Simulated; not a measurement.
According to LDA (plane waves, PAW), HfS2 in the CdI2 type structure (P-3m1) relaxes to a = 3.557 Å, c = 5.680 Å. Hf has 6 nearest neighbours from 2.51 Å (octahedral); S has 3 nearest neighbours from 2.51 Å (trigonal pyramidal). Its formation energy from the elements is -1.61 eV/atom, with no fitted shifts.

It is gapped at this level: 0.58 eV (indirect). The valence maximum lies on the Γ–M line, 6 % of the way from Γ and the conduction minimum at L (3 equivalent valleys). The electron mass is 0.23, 0.67, 2.5 mₑ (principal values).

An equation-of-state fit gives a bulk modulus of 31.4 GPa. The relaxed-ion elastic constants in GPa are C11 = 151, C12 = 27.5, C13 = 7.4, C14 = -2.8, C33 = 44.9, C44 = 12.6. The elastic constants imply a Debye temperature near 257 K. Perturbation theory gives ε∞ = 12.2 (xx = yy), 6.76 (zz). Letting the ions move raises it to ε0 = 46.8 (xx = yy), 7.57 (zz). Born charges are Hf +5.32, S -2.66 e. The phonon dispersion is stable (no imaginary branch). Without the LO–TO term the highest mode at Γ lies at 333 cm⁻¹.

Measured, for comparison: gap (eV) 1.80 [fundamental, indirect; temperature not stated; as given in Miłosz Rybak, Tomasz Woźniak, Magdalena Birowska et al., Nanomaterials (2022), arXiv:2210.12074] against 0.58 (no spin–orbit coupling); a (Å) 3.635 [temperature not stated; as given in Torbjörn Björkman, The Journal of Chemical Physics (2014), arXiv:1406.2436] against 3.557; c (Å) 5.830 [temperature not stated; as given in Torbjörn Björkman, The Journal of Chemical Physics (2014), arXiv:1406.2436] against 5.680. The calculation is for a static lattice.

Symmetry was held in the LDA relaxation. No spin polarisation was allowed. A crystal of weakly bound layers computed without a dispersion correction: the cell and the soft elastic constants depend strongly on that. The references are the lowest solids computed at this level, not always the standard phases. Scalar-relativistic: spin–orbit coupling is off unless named, which matters more the heavier the elements.

Potentials: the later of the program's two PAW sets.
